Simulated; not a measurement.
Task: LiTaO₃ in space group R3c (No. 161; Li on 6a, Ta on 6a, O on 18b) is relaxed with LDA (plane waves, PAW). What lattice parameters of the conventional cell result?

Result: a = 5.073 Å, c = 13.659 Å.

Task: Give the free coordinates with the occupied sites.

Result: In one choice of origin and axes:

| atom | site | symmetry | x | y | z |
|---|---|---|---|---|---|
| Li | 6a | 3. | 0.0000 | 0.0000 | 0.2955 |
| Ta | 6a | 3. | 0.0000 | 0.0000 | 0.0112 |
| O | 18b | 1 | 0.0439 | 0.3451 | 0.0812 |

Task: Is it a metal or does it have a gap at this level?

Result: A gap of 3.82 eV, indirect.

Measured, for comparison: gap (eV) 3.93 [experimental column, as cited; temperature not stated; as given in arXiv:1204.4024] against 3.82 (no spin–orbit coupling). The calculation is for a static lattice.

The LDA relaxation kept the symmetry of its start. The run is not spin-polarised. Scalar-relativistic: spin–orbit coupling is off unless named, which matters more the heavier the elements.

Potentials: the later of the program's two PAW sets.
